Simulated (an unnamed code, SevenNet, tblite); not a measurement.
**Zinc-blende ZnS, bulk modulus**

Reference value: 77.1 GPa (measured, temperature not stated, no zero-point or thermal correction, our sources range from 74.5 to 77.1; as tabulated in Toher et al. (2017), arXiv:1611.05714).

```tsv
level (code)	value (GPa)	cell (Å³/atom)
GFN1-xTB (tblite)	51.2	22.43
SevenNet-l3i5	70.0	20.24
LDA (unnamed code)	86.5	18.57
PBE (unnamed code)	69.5	20.16
r²SCAN (unnamed code)	?	19.56
HSE06 (unnamed code)	?	19.96
Hartree–Fock (unnamed code)	69.3	21.81
```

Fill in the missing entries.


- r²SCAN (unnamed code), value (GPa): 78.6
- HSE06 (unnamed code), value (GPa): 74.9

Differences against the reference: GFN1-xTB -34 %, SevenNet-l3i5 -9.2 %, LDA +12.2 %, PBE -9.9 %, r²SCAN +1.9 %, HSE06 -2.9 %, Hartree–Fock -10.1 %.

The reference's temperature isn't stated, so close values are not ranked against it. Off by more than 20 %, or 28 % on the side where a correction would as a rule narrow the miss (bounds picked here): GFN1-xTB (-34 %).

The measured value isn't corrected to a static lattice, so vibrations enter the comparison. A static lattice is as a rule stiffer than a warm one, by over a tenth in soft solids.  GFN1-xTB: the method was fitted mainly to molecules. GFN1-xTB: the run uses a supercell at the zone centre in place of a k mesh. Hartree–Fock leaves out electron correlation, and its zinc-blende cell comes out larger than with any of the density functionals here. Each level is taken at its own relaxed cell. Cutoffs and k meshes differ between the levels. The unnamed code's density-functional and Hartree–Fock values are scalar-relativistic unless marked +SOC, with PAW data made under PBE.

Machine-learned potentials (SevenNet-l3i5) are trained on DFT data: a solid inside that data is no test of them.

Differences are worked out from the printed values.
